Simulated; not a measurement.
# CHSi (quartet): one geometry, many settings at distance Si1–H3 = 2.117 Å

What do other methods and options give for CHSi (quartet) at this geometry, and how long do they take?

Method: the settings change from run to run; program: unnamed code, Gaussian basis.

14 further runs of the same task are left out: 2 for a mislabelled method, 7 that didn't finish, 5 set aside as unsound or not needed.

**1. The system**

The geometry derives from a PBE0/def2-TZVP stationary point (not a proven minimum). One bond is set to the value named and the two fragments are kept rigid.

3 atoms, charge 0, spin multiplicity 4.

Atoms are counted from 1 here; the program's logs count them from 0.

Bond lengths: Si1–C2 1.840 Å.

Coordinates:

| atom | x (Å) | y (Å) | z (Å) |
| --- | --- | --- | --- |
| Si1 | 0.00000 | -0.09720 | 0.52404 |
| C2 | 0.00000 | 0.06225 | -1.30894 |
| H3 | 0.00000 | 1.96664 | 0.99548 |

**2. MRCISD+Q(5,5)/6-31G**

in.yaml reads:

```yaml
crystal:
  periodic: [false, false, false]
  atoms:
    - {symbol: Si, position_ang: [0.000000, -0.097201, 0.524041]}
    - {symbol: C, position_ang: [0.000000, 0.062252, -1.308944]}
    - {symbol: H, position_ang: [0.000000, 1.966638, 0.995484]}
basis:
  gaussian: {orbitals: 6-31G, fitting: {mean_field: def2-universal-jkfit}}
magnetization: {spin_polarized: false, initial_magnetization: 3}
correlation: {method: fic_mrcisd_q, electrons: valence, active_space: {window: {electrons: 5, orbitals: 5}}}
scf: {lower_state_search: off}
```

Command:

```bash
$ dft run in.yaml --threads 1 --pin off --events-out ev --progress --plain --max-ram 2393MiB
```

Output, shortened:

```text
Functional definition: HF
  name "HF"
  cite "Fock, Z. Phys. 61, 126 (1930) doi:10.1007/BF01340294"
  parent pbe
[...]
221 factors; integrals over basis functions are off by at most 1.3e-1 eV
[...]
mean field -8900.51078808 eV, -327.0877384790 hartree, gradient 1.5e-6 eV, S^2 3.750000; 0 other end points of the search recorded, 0 dependent functions left out
reference -8900.51078808 eV, -327.0877384790 hartree; 12, 9 occupied and 12, 15 virtual orbitals, 221 factors
state -8900.91078919 eV, -327.1024382488 hartree
contracted CI cycle   1: correlation 0.00000000 eV, 0.0000000000 hartree, residual 1.00e1 eV
contracted CI cycle   2: correlation -2.38440940 eV, -0.0876254291 hartree, residual 2.35e0 eV
contracted CI cycle   3: correlation -2.57370723 eV, -0.0945819964 hartree, residual 1.07e0 eV
contracted CI cycle   4: correlation -2.61035120 eV, -0.0959286371 hartree, residual 4.45e-1 eV
contracted CI cycle   5: correlation -2.61779238 eV, -0.0962020956 hartree, residual 2.14e-1 eV
contracted CI cycle   6: correlation -2.61946437 eV, -0.0962635399 hartree, residual 8.68e-2 eV
contracted CI cycle   7: correlation -2.61975409 eV, -0.0962741873 hartree, residual 3.87e-2 eV
contracted CI cycle   8: correlation -2.61980446 eV, -0.0962760381 hartree, residual 1.61e-2 eV
contracted CI cycle   9: correlation -2.61981297 eV, -0.0962763509 hartree, residual 6.98e-3 eV
contracted CI cycle  10: correlation -2.61981446 eV, -0.0962764055 hartree, residual 2.77e-3 eV
contracted CI cycle  11: correlation -2.61981471 eV, -0.0962764147 hartree, residual 9.73e-4 eV
contracted CI cycle  12: correlation -2.61981474 eV, -0.0962764159 hartree, residual 3.68e-4 eV
state -8900.91078919 eV, -327.1024382488 hartree; corrected -8903.82120154 eV, -327.2093939298 hartree
Total energy: -8903.82120154 eV, -327.2093939298 hartree
Checks for a lower state left out: stability, starts, cluster_reference, orbital_swaps, neighbouring_geometries, increment
```

Run time: 0.45 s. Hardware: 1 thread of AMD EPYC 9R14, shared host.

From the report: 12 determinants; active occupations 1.94, 1.01, 1.00, 0.99, 0.06.

**3. NEVPT2(3,6)/STO-3G**

in.yaml reads:

```yaml
crystal:
  periodic: [false, false, false]
  atoms:
    - {symbol: Si, position_ang: [0.000000, -0.097201, 0.524041]}
    - {symbol: C, position_ang: [0.000000, 0.062252, -1.308944]}
    - {symbol: H, position_ang: [0.000000, 1.966638, 0.995484]}
basis:
  gaussian: {orbitals: STO-3G, point_charges: [{charge: -0.50, position_ang: [4.999, -0.564, 0.673]}]}
magnetization: {spin_polarized: false, initial_magnetization: 3}
correlation: {method: sc_nevpt2, electrons: all, active_space: {window: {electrons: 3, orbitals: 6}, states: [{multiplicity: 4, weights: [1, 1]}]}}
accuracy: high
```

Same command.

Output, shortened:

```text
Functional definition: HF
  name "HF"
  cite "Fock, Z. Phys. 61, 126 (1930) doi:10.1007/BF01340294"
  parent pbe
[...]
245 factors; integrals over basis functions are off by at most 5.8e-9 eV
[...]
mean field -8796.63034616 eV, -323.2702026512 hartree, gradient 2.5e-8 eV, S^2 3.750000; 2 other end points of the search recorded, 0 dependent functions left out
reference -8796.63034616 eV, -323.2702026512 hartree; 12, 9 occupied and 3, 6 virtual orbitals, 245 factors
state -8796.08290048 eV, -323.2500843936 hartree
state -8793.28013793 eV, -323.1470847697 hartree
state -8796.08290048 eV, -323.2500843936 hartree; corrected -8797.87271506 eV, -323.3158588660 hartree
state -8793.28013793 eV, -323.1470847697 hartree; corrected -8794.86919915 eV, -323.2054816923 hartree
Total energy: -8796.37095710 eV, -323.2606702792 hartree
```

It took 0.18 s on 1 thread of AMD EPYC 9R14, shared host.

From the report: 20 determinants; active occupations (of the averaged states) 0.99, 0.99, 0.51, 0.50, 0.01, 0.00.

**4. CCSDT(Q)/B on UHF/STO-3G**

in.yaml reads:

```yaml
crystal:
  periodic: [false, false, false]
  atoms:
    - {symbol: Si, position_ang: [0.000000, -0.097201, 0.524041]}
    - {symbol: C, position_ang: [0.000000, 0.062252, -1.308944]}
    - {symbol: H, position_ang: [0.000000, 1.966638, 0.995484]}
basis:
  gaussian: {orbitals: STO-3G}
magnetization: {spin_polarized: true, initial_magnetization: 3}
correlation: {method: ccsdt_q_b, electrons: outside_noble_gas}
accuracy: high
```

Launched as before.

Output, shortened:

```text
Functional definition: HF
  name "HF"
  cite "Fock, Z. Phys. 61, 126 (1930) doi:10.1007/BF01340294"
  parent pbe
[...]
245 factors; integrals over basis functions are off by at most 5.8e-9 eV
[...]
mean field -8797.17349744 eV, -323.2901630927 hartree, gradient 2.7e-8 eV, S^2 4.158710; 12 other end points of the search recorded, 0 dependent functions left out
determinant -8797.17349744 eV, -323.2901630927 hartree, with singles and doubles -8799.33588403 eV, -323.3696293339 hartree
determinant -8796.53394317 eV, -323.2666599066 hartree, with singles and doubles -8799.27950593 eV, -323.3675574771 hartree
determinant -8796.25635941 eV, -323.2564588916 hartree, with singles and doubles -8798.06612100 eV, -323.3229664035 hartree
determinant -8794.45597592 eV, -323.1902960189 hartree, with singles and doubles -8796.92538381 eV, -323.2810450849 hartree
[...]
determinant -8796.53394317 eV, -323.2666599066 hartree, with singles and doubles -8799.31215611 eV, -323.3687573489 hartree
determinant -8796.50204000 eV, -323.2654874868 hartree, with singles and doubles -8799.30219017 eV, -323.3683911076 hartree
determinant -8796.50204000 eV, -323.2654874868 hartree, with singles and doubles -8799.32640753 eV, -323.3692810792 hartree
6 core orbitals not correlated: weight in the atoms' cores, before any rotation towards them, 1.000 or more for the frozen orbitals, at most 0.000 for the correlated occupied ones
reference -8797.17349744 eV, -323.2901630927 hartree; 6, 3 occupied and 3, 6 virtual orbitals, 245 factors
second order -1.02570239 eV of doubles, -0.00000000 eV of singles
cycle   1  -1.35815110 eV  change   -3.3e-1 eV  update   8.7e-2
[...]
cycle  41  -2.25917805 eV  change   4.2e-10 eV  update  1.2e-10
perturbative correction -0.00747090 eV, -0.0002745505 hartree
Total energy: -8799.44014640 eV, -323.3734609054 hartree
```

Run time: 1.8 s. Hardware: 1 thread of AMD EPYC 9R14, shared host.

From the report: ⟨S²⟩ of the determinant 4.159 (pure quartet: 3.75); correlation -2.2666 eV; T1 0.073; largest double amplitude 0.18.

**5. MRCISD+Q(relaxed)(7,8)/6-31G**

in.yaml reads:

```yaml
crystal:
  periodic: [false, false, false]
  atoms:
    - {symbol: Si, position_ang: [0.000000, -0.097201, 0.524041]}
    - {symbol: C, position_ang: [0.000000, 0.062252, -1.308944]}
    - {symbol: H, position_ang: [0.000000, 1.966638, 0.995484]}
basis:
  gaussian: {orbitals: 6-31G}
magnetization: {spin_polarized: false, initial_magnetization: 3}
correlation: {method: fic_mrcisd_q_relaxed, electrons: valence, active_space: {window: {electrons: 7, orbitals: 8}}}
```

Same command.

Output, shortened:

```text
Functional definition: HF
  name "HF"
  cite "Fock, Z. Phys. 61, 126 (1930) doi:10.1007/BF01340294"
  parent pbe
[...]
299 factors; integrals over basis functions are off by at most 2.0e-4 eV
[...]
mean field -8900.51074604 eV, -327.0877369342 hartree, gradient 2.3e-6 eV, S^2 3.750000; 9 other end points of the search recorded, 0 dependent functions left out
reference -8900.51074604 eV, -327.0877369342 hartree; 12, 9 occupied and 12, 15 virtual orbitals, 299 factors
state -8902.31085605 eV, -327.1538897568 hartree
contracted CI cycle   1: correlation 0.00000000 eV, 0.0000000000 hartree, residual 7.72e0 eV
contracted CI cycle   2: correlation -1.33393688 eV, -0.0490212762 hartree, residual 2.42e0 eV
contracted CI cycle   3: correlation -1.48040116 eV, -0.0544037391 hartree, residual 1.07e0 eV
contracted CI cycle   4: correlation -1.51016622 eV, -0.0554975848 hartree, residual 6.41e-1 eV
[...]
contracted CI cycle   7: correlation -1.52553865 eV, -0.0560625112 hartree, residual 1.33e-1 eV
contracted CI cycle   8: correlation -1.52605142 eV, -0.0560813552 hartree, residual 8.84e-2 eV
contracted CI cycle   9: correlation -1.52629146 eV, -0.0560901768 hartree, residual 5.34e-2 eV
contracted CI cycle  10: correlation -1.52636648 eV, -0.0560929336 hartree, residual 3.20e-2 eV
contracted CI cycle  11: correlation -1.52639327 eV, -0.0560939179 hartree, residual 1.70e-2 eV
contracted CI cycle  12: correlation -1.52640102 eV, -0.0560942030 hartree, residual 8.35e-3 eV
contracted CI cycle  13: correlation -1.52640290 eV, -0.0560942718 hartree, residual 4.29e-3 eV
contracted CI cycle  14: correlation -1.52640333 eV, -0.0560942878 hartree, residual 2.33e-3 eV
contracted CI cycle  15: correlation -1.52640347 eV, -0.0560942927 hartree, residual 1.33e-3 eV
state -8902.31085605 eV, -327.1538897568 hartree; corrected -8903.91871822 eV, -327.2129776019 hartree
Total energy: -8903.91871822 eV, -327.2129776019 hartree
```

Wall time 4.3 s (1 thread of AMD EPYC 9R14, shared host).

From the report: 792 determinants; active occupations 1.96, 1.88, 1.00, 1.00, 0.98, 0.11, 0.03, 0.03.

**6. BCCD on UHF/aug-cc-pVDZ**

in.yaml reads:

```yaml
crystal:
  periodic: [false, false, false]
  atoms:
    - {symbol: Si, position_ang: [0.000000, -0.097201, 0.524041]}
    - {symbol: C, position_ang: [0.000000, 0.062252, -1.308944]}
    - {symbol: H, position_ang: [0.000000, 1.966638, 0.995484]}
basis:
  gaussian: {orbitals: aug-cc-pVDZ}
magnetization: {spin_polarized: true, initial_magnetization: 3}
correlation: {method: bccd, electrons: outside_noble_gas}
accuracy: high
output: {forces: true}
```

The command is unchanged.

Output, shortened:

```text
Functional definition: HF
  name "HF"
  cite "Fock, Z. Phys. 61, 126 (1930) doi:10.1007/BF01340294"
  parent pbe
[...]
1127 factors; integrals over basis functions are off by at most 4.0e-9 eV
[...]
mean field -8902.27258838 eV, -327.1524834458 hartree, gradient 1.9e-8 eV, S^2 3.988823; 11 other end points of the search recorded, 0 dependent functions left out
determinant -8902.27258838 eV, -327.1524834458 hartree, with singles and doubles -8907.42171425 eV, -327.3417103314 hartree
determinant -8901.52938205 eV, -327.1251711169 hartree, with singles and doubles -8906.31223745 eV, -327.3009378109 hartree
determinant -8900.77607406 eV, -327.0974875591 hartree, with singles and doubles -8905.34655564 eV, -327.2654496592 hartree
determinant -8900.55611317 eV, -327.0894041454 hartree, with singles and doubles -8905.95730712 eV, -327.2878943619 hartree
determinant -8899.98622375 eV, -327.0684610953 hartree, with singles and doubles -8905.43105253 eV, -327.2685548623 hartree
6 core orbitals not correlated: weight in the atoms' cores, before any rotation towards them, 1.000 or more for the frozen orbitals, at most 0.000 for the correlated occupied ones
reference -8902.27258838 eV, -327.1524834458 hartree; 6, 3 occupied and 47, 50 virtual orbitals, 1127 factors
second order -3.86197475 eV of doubles, -0.00000000 eV of singles
cycle   1  -5.14742344 eV  change   -1.6e-1 eV  update   3.6e-2
[...]
cycle  34  -5.14102192 eV  change  -7.2e-11 eV  update  6.7e-10
[...]
Total energy: -8907.41361030 eV, -327.3414125168 hartree
Atom 0 at     0.000000    -0.097201     0.524041 Å, force     0.000000     2.048116     0.850792 eV/Å
Atom 1 at     0.000000     0.062252    -1.308944 Å, force    -0.000000     0.088217    -0.308255 eV/Å
Atom 2 at     0.000000     1.966638     0.995484 Å, force    -0.000000    -2.136334    -0.542537 eV/Å
Dipole moment:    -0.000000    -0.275972     0.126087 e Å
```

It took 22 s on 1 thread of AMD EPYC 9R14, shared host; peak memory 0.55 GiB.

From the report: ⟨S²⟩ of the determinant 3.989 (pure quartet: 3.75); correlation -5.1410 eV; largest double amplitude 0.05.

**7. The runs in one table**

```
                                                             level         correlated  functions  energy (eV)    time
                                               MRCISD+Q(5,5)/6-31G            valence         24   -8903.8212  0.45 s
NEVPT2(3,6)/STO-3G (mean of several states, beside a point charge)                all         15   -8796.3710  0.18 s
                                          CCSDT(Q)/B on UHF/STO-3G  outside noble gas         15   -8799.4401   1.8 s
                                      MRCISD+Q(relaxed)(7,8)/6-31G            valence         24   -8903.9187   4.3 s
                                           BCCD on UHF/aug-cc-pVDZ  outside noble gas         59   -8907.4136    22 s
```

**8. Results**

| quantity | value |
| --- | --- |
| runs | 5 |
| quickest | NEVPT2(3,6)/STO-3G (mean of several states, beside a point charge), 0.18 s |
| slowest | BCCD on UHF/aug-cc-pVDZ, 22 s |

**Reading.** Total energies in different bases, with other cores or another treatment of relativity can't be set against each other. BCCD on UHF/aug-cc-pVDZ took 120 times as long as NEVPT2(3,6)/STO-3G (mean of several states, beside a point charge); the jobs differ in more than the method.
